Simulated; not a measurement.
# SiH₃ (doublet): one geometry, many settings at distance H1–H2 along a hydrogen transfer = 1.005 Å

Aim: run SiH₃ (doublet) at one geometry under a spread of methods and options, and see what each costs and gives.

Method: the settings change from run to run; program: unnamed code, Gaussian basis.

8 further runs of the same task are left out: 1 for a mislabelled method, 6 that didn't finish, 1 set aside as unsound or not needed.

### 1 The geometry

The geometry derives from fragments relaxed apart (PBE0/def2-TZVP) and kept rigid, so it is no stationary point. A hydrogen atom is moved between rigid fragments.

4 atoms, charge 0, spin multiplicity 2.

Atoms are counted from 1 here; the program's logs count them from 0.

Bond lengths: Si3–H4 1.532 Å.

### 2 NEVPT2(5,7)/6-31G

File in.yaml:

```yaml
crystal:
  periodic: [false, false, false]
  atoms:
    - {symbol: H, position_ang: [-2.656485, 0.047936, 0.000000]}
    - {symbol: H, position_ang: [-1.651485, 0.047936, 0.000000]}
    - {symbol: Si, position_ang: [0.135515, 0.047936, 0.000000]}
    - {symbol: H, position_ang: [0.531949, -1.431577, 0.000000]}
basis:
  gaussian: {orbitals: 6-31G, fitting: {mean_field: def2-universal-jkfit}}
magnetization: {spin_polarized: false, initial_magnetization: 1}
correlation: {method: sc_nevpt2, electrons: outside_noble_gas, active_space: {window: {electrons: 5, orbitals: 7}, states: [{multiplicity: 2, weights: [0.5, 1, 1]}], root: 2}}
accuracy: high
scf: {lower_state_search: full}
```

On the command line:

```sh
> dft run in.yaml --threads 1 --pin off --events-out ev --progress --plain --max-ram 2393MiB
```

The program printed:

```text
Functional definition: HF
  name "HF"
  cite "Fock, Z. Phys. 61, 126 (1930) doi:10.1007/BF01340294"
  parent pbe
  exchange = exact_x
  correlation = 0
182 factors; integrals over basis functions are off by at most 9.3e-2 eV
mean field evaluation 1: about -7903.5941 eV, gradient 7.4e0 eV
mean field evaluation 2: about -7903.9731 eV, gradient 1.6e0 eV
mean field evaluation 4: about -7903.9991 eV, gradient 5.4e-2 eV
mean field evaluation 8: about -7903.6699 eV, gradient 3.7e-1 eV
mean field evaluation 16: about -7903.9959 eV, gradient 1.7e-1 eV
mean field evaluation 32: about -7889.7261 eV, gradient 2.6e1 eV
mean field -7903.99917956 eV, -290.4666123258 hartree, gradient 3.4e-9 eV, S^2 0.750000; 9 other end points of the search recorded, 0 dependent functions left out
reference -7903.99917956 eV, -290.4666123258 hartree; 9, 8 occupied and 10, 11 virtual orbitals, 182 factors
state -7905.27183393 eV, -290.5133815114 hartree
state -7904.93303575 eV, -290.5009309076 hartree
state -7902.25323536 eV, -290.4024500597 hartree
state -7905.27183393 eV, -290.5133815114 hartree; corrected -7905.98664441 eV, -290.5396503119 hartree
state -7904.93303575 eV, -290.5009309076 hartree; corrected -7905.64854535 eV, -290.5272254007 hartree
state -7902.25323536 eV, -290.4024500597 hartree; corrected -7903.06830759 eV, -290.4324034117 hartree
Total energy: -7903.06830759 eV, -290.4324034117 hartree
```

Wall time 1.9 s (1 thread of Arm Neoverse V1, shared host).

From the report: 345 determinants; active occupations (of the averaged states) 1.94, 1.57, 0.82, 0.62, 0.04, 0.01, 0.00.

### 3 MRCISD+Q(3,2)/6-31G

File in.yaml:

```yaml
crystal:
  periodic: [false, false, false]
  atoms:
    - {symbol: H, position_ang: [-2.656485, 0.047936, 0.000000]}
    - {symbol: H, position_ang: [-1.651485, 0.047936, 0.000000]}
    - {symbol: Si, position_ang: [0.135515, 0.047936, 0.000000]}
    - {symbol: H, position_ang: [0.531949, -1.431577, 0.000000]}
basis:
  gaussian: {orbitals: 6-31G}
magnetization: {spin_polarized: false, initial_magnetization: 1}
correlation: {method: fic_mrcisd_q, electrons: all, active_space: {window: {electrons: 3, orbitals: 2}, states: [{multiplicity: 2, weights: [1, 0.5]}]}}
scf: {lower_state_search: light}
```

Same command.

The program printed, shortened:

```text
Functional definition: HF
  name "HF"
  cite "Fock, Z. Phys. 61, 126 (1930) doi:10.1007/BF01340294"
  parent pbe
[...]
388 factors; integrals over basis functions are off by at most 1.1e-7 eV
[...]
mean field -7903.99907842 eV, -290.4666086090 hartree, gradient 9.4e-7 eV, S^2 0.750000; 6 other end points of the search recorded, 0 dependent functions left out
reference -7903.99907842 eV, -290.4666086090 hartree; 9, 8 occupied and 10, 11 virtual orbitals, 388 factors
state -7903.99227603 eV, -290.4663586257 hartree
state -7900.70926046 eV, -290.3457100289 hartree
contracted CI cycle   1: correlation 0.00000000 eV, 0.0000000000 hartree, residual 1.02e1 eV
contracted CI cycle   2: correlation -2.08820551 eV, -0.0767401372 hartree, residual 2.67e0 eV
contracted CI cycle   3: correlation -2.21852919 eV, -0.0815294440 hartree, residual 1.06e0 eV
[...]
contracted CI cycle  29: correlation -2.25859169 eV, -0.0830017135 hartree, residual 1.43e-3 eV
contracted CI cycle  30: correlation -2.25859186 eV, -0.0830017197 hartree, residual 2.75e-3 eV
contracted CI cycle  31: correlation -2.25859131 eV, -0.0830016996 hartree, residual 4.42e-3 eV
contracted CI cycle  32: correlation -2.25859158 eV, -0.0830017097 hartree, residual 1.36e-3 eV
contracted CI cycle  33: correlation -2.25859163 eV, -0.0830017114 hartree, residual 6.69e-4 eV
contracted CI cycle  34: correlation -2.25859164 eV, -0.0830017119 hartree, residual 3.92e-4 eV
contracted CI cycle  35: correlation -2.25859165 eV, -0.0830017121 hartree, residual 4.52e-4 eV
contracted CI cycle  36: correlation -2.25859160 eV, -0.0830017103 hartree, residual 2.32e-3 eV
contracted CI cycle  37: correlation -2.25859163 eV, -0.0830017116 hartree, residual 3.44e-4 eV
state -7900.70926046 eV, -290.3457100289 hartree; corrected -7903.18173109 eV, -290.4365716484 hartree
Total energy: -7905.34691474 eV, -290.5161406800 hartree
```

Run time: 0.66 s. Hardware: 1 thread of Arm Neoverse V1, shared host.

From the report: 1 determinant; active occupations (of the averaged states) 1.67, 1.33.

### 4 CCSD/6-31G

File in.yaml:

```yaml
crystal:
  periodic: [false, false, false]
  atoms:
    - {symbol: H, position_ang: [-2.656485, 0.047936, 0.000000]}
    - {symbol: H, position_ang: [-1.651485, 0.047936, 0.000000]}
    - {symbol: Si, position_ang: [0.135515, 0.047936, 0.000000]}
    - {symbol: H, position_ang: [0.531949, -1.431577, 0.000000]}
basis:
  gaussian: {orbitals: 6-31G}
magnetization: {spin_polarized: true, initial_magnetization: 1}
hamiltonian: {xc: {name: PBE0}}
correlation: {method: ccsd, electrons: all}
output: {forces: true}
```

Same command.

The program printed, shortened:

```text
Functional definition: PBE0
  name "PBE0"
  cite "Adamo & Barone, J. Chem. Phys. 110, 6158 (1999) doi:10.1063/1.478522"
  cite "Perdew, Burke & Ernzerhof, Phys. Rev. Lett. 77, 3865 (1996) doi:10.1103/PhysRevLett.77.3865"
  parent pbe
[...]
236 factors; integrals over basis functions are off by at most 6.7e-4 eV
[...]
mean field -7917.51584454 eV, -290.9633406018 hartree, gradient 9.5e-7 eV, S^2 0.769630; 6 other end points of the search recorded, 0 dependent functions left out
reference -7903.88008593 eV, -290.4622357155 hartree; 9, 8 occupied and 10, 11 virtual orbitals, 236 factors
second order -1.68557760 eV of doubles, -0.13430674 eV of singles
cycle   1  -2.19998215 eV  change   -3.8e-1 eV  update   6.4e-2
[...]
cycle  19  -2.46291904 eV  change    1.1e-7 eV  update   1.0e-7
[...]
Total energy: -7906.34300497 eV, -290.5527463209 hartree
Atom 0 at    -2.656485     0.047936     0.000000 Å, force     3.196619    -0.251087    -0.000000 eV/Å
Atom 1 at    -1.651485     0.047936     0.000000 Å, force    -4.259867     0.243505    -0.000000 eV/Å
Atom 2 at     0.135515     0.047936     0.000000 Å, force     1.052000     0.720270    -0.000000 eV/Å
Atom 3 at     0.531949    -1.431577     0.000000 Å, force     0.011247    -0.712687     0.000000 eV/Å
Dipole moment:    -0.165340    -0.073560     0.000000 e Å
```

Run time: 2.3 s. Hardware: 1 thread of Arm Neoverse V1, shared host.

From the report: ⟨S²⟩ of the determinant 0.770 (pure doublet: 0.75); correlation -2.4629 eV; T1 0.012; largest double amplitude 0.12. The orbitals are Kohn-Sham ones, so correlation energy and T1 don't compare with those on Hartree-Fock orbitals.

### 5 CCSDT(Q) on ROHF/6-31G

in.yaml: that of step 4 with these lines changed.

```diff
@@ -9,5 +9,4 @@
   gaussian: {orbitals: 6-31G}
-magnetization: {spin_polarized: true, initial_magnetization: 1}
-hamiltonian: {xc: {name: PBE0}}
-correlation: {method: ccsd, electrons: all}
-output: {forces: true}
+magnetization: {spin_polarized: false, initial_magnetization: 1}
+correlation: {method: ccsdt_q, electrons: outside_noble_gas}
+accuracy: high
```

Launched as before.

The program printed, shortened:

```text
Functional definition: HF
  name "HF"
  cite "Fock, Z. Phys. 61, 126 (1930) doi:10.1007/BF01340294"
  parent pbe
[...]
401 factors; integrals over basis functions are off by at most 3.0e-9 eV
[...]
mean field -7903.99907843 eV, -290.4666086093 hartree, gradient 1.1e-8 eV, S^2 0.750000; 7 other end points of the search recorded, 0 dependent functions left out
[...]
determinant -7903.99907843 eV, -290.4666086093 hartree, with singles and doubles -7906.25388305 eV, -290.5494711507 hartree
determinant -7903.67249321 eV, -290.4546068240 hartree, with singles and doubles -7905.91975296 eV, -290.5371920965 hartree
determinant -7900.74272967 eV, -290.3469399995 hartree, with singles and doubles -7903.00573576 eV, -290.4301039397 hartree
determinant -7903.99907843 eV, -290.4666086093 hartree, with singles and doubles -7906.25337917 eV, -290.5494526335 hartree
determinant -7903.67249321 eV, -290.4546068240 hartree, with singles and doubles -7905.91976789 eV, -290.5371926452 hartree
[...]
5 core orbitals not correlated: weight in the atoms' cores, before any rotation towards them, 1.000 or more for the frozen orbitals, at most 0.000 for the correlated occupied ones
reference -7903.99907843 eV, -290.4666086093 hartree; 4, 3 occupied and 10, 11 virtual orbitals, 401 factors
second order -1.49752204 eV of doubles, -0.02354361 eV of singles
cycle   1  -1.95438443 eV  change   -4.3e-1 eV  update   6.9e-2
[...]
cycle  34  -2.29093050 eV  change   8.7e-12 eV  update  7.3e-10
perturbative correction -0.00098879 eV, -0.0000363373 hartree
Total energy: -7906.29099772 eV, -290.5508350897 hartree
```

Run time: 2.7 s. Hardware: 1 thread of Arm Neoverse V1, shared host.

From the report: correlation -2.2919 eV; T1 0.022; largest double amplitude 0.13.

### 6 The runs in one table

Where basis and cores are those of an earlier FCI/6-31G run (-7906.2915 eV), and the state is the same kind, the miss against it is given.

| level | correlated | functions | energy (eV) | from FCI (meV) | time |
| --- | --- | --- | --- | --- | --- |
| NEVPT2(5,7)/6-31G (excited root 2 of an average) | outside noble gas | 19 | -7903.0683 |  | 1.9 s |
| MRCISD+Q(3,2)/6-31G (mean of several states) | all | 19 | -7905.3469 |  | 0.66 s |
| CCSD/6-31G (on PBE0 orbitals) | all | 19 | -7906.3430 |  | 2.3 s |
| CCSDT(Q) on ROHF/6-31G | outside noble gas | 19 | -7906.2910 | 0.5 | 2.7 s |

### 7 Outcome

| quantity | value |
| --- | --- |
| runs | 4 |
| quickest | MRCISD+Q(3,2)/6-31G (mean of several states), 0.66 s |
| slowest | CCSDT(Q) on ROHF/6-31G, 2.7 s |

What this shows: Total energies in different bases, with other cores or another treatment of relativity can't be set against each other. CCSDT(Q) on ROHF/6-31G took 4 times as long as MRCISD+Q(3,2)/6-31G (mean of several states); the jobs differ in more than the method.
